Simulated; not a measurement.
Data sheet: Fe (DFT)

Fe:
```xyz
1
Lattice="-1.4157 1.4157 1.4157 1.4157 -1.4157 1.4157 1.4157 1.4157 -1.4157" Properties=species:S:1:pos:R:3 pbc="T T T"
Fe     0.0000     0.0000     0.0000
```
The run is spin-polarised; directions of the spins, atom by atom: ↑.

Space group Im-3m (No. 229), bcc (W type); conventional cell a = b = c = 2.831 Å, α = β = γ = 90.00°.

Method: DFT-PBE with PAW potentials. Structure relaxed to zero pressure with the same functional. Other levels are named where they apply.

### Cell and energy

| Property | Value |
|---|---|
| Volume per atom | 11.35 Å³ |
| Density | 8.17 g/cm³ |

### Electronic structure

| Item | Result |
|---|---|
| Electronic character | metallic (no gap) |
| Density of states at the Fermi level | 0.99 states/eV per atom (mean over ±0.08 eV) |

### Magnetism

| Quantity | Value |
|---|---|
| Magnetic order | ferromagnetic |
| Net moment | 2.17 μB per atom |

### Mechanics

| Property | Value |
|---|---|
| Bulk modulus (Birch–Murnaghan fit) | 192 GPa |
| Pressure derivative B′ | 5.4 |
| Elastic constants (relaxed ions, GPa) | C11 = 277, C12 = 150, C44 = 111 |
| Mechanical stability | stable (all eigenvalues of C positive) |
| Hill bulk and shear moduli | 192 and 88.9 GPa |
| Young's modulus | 231 GPa |
| Poisson's ratio | 0.30 |
| Debye temperature from the elastic constants | 488 K |

Measured values beside these (the calculation is for a static lattice, so differences also hold thermal and zero-point effects unless the basis says static lattice):

| quantity | measured | PBE | basis and source |
|---|---|---|---|
| a (Å) | 2.853 | 2.831 | static lattice; 0 K; static lattice: zero-point anharmonic expansion removed; as given in Daniel Mejia-Rodriguez, S. B. Trickey, Physical review. B. (2018), arXiv:1807.09216 |
| B₀ (GPa) | 174 | 192 | static lattice; 0 K; corrected for temperature and zero-point phonon effects; as given in H. Levämäki, M. P. J. Punkkinen, K. Kokko et al., Physical Review B (2014), arXiv:1402.3671 |
| C11 (GPa) | 243 | 277 | 0 K or low temperature; 4 K; as given in Xianwei Sha, R. E. Cohen, Physical Review B (2006), arXiv:cond-mat/0612308 |
| C12 (GPa) | 138 | 150 | 0 K or low temperature; 4 K; as given in Xianwei Sha, R. E. Cohen, Physical Review B (2006), arXiv:cond-mat/0612308 |
| C44 (GPa) | 122 | 111 | 0 K or low temperature; 4 K; as given in Xianwei Sha, R. E. Cohen, Physical Review B (2006), arXiv:cond-mat/0612308 |

The PBE relaxation kept the symmetry of its start. Magnetic state: ferromagnetic, chosen from 3 collinear starts compared on coarse meshes (ties went to the first, and starts can fall back to one state), not a proven ground state. Textbook magnetic order: ferromagnetic. As this level gives no gap, shear constants depend on the k-mesh and smearing (Fermi–Dirac, 0.1 eV here).

Potentials: the earlier of the program's two PAW sets.
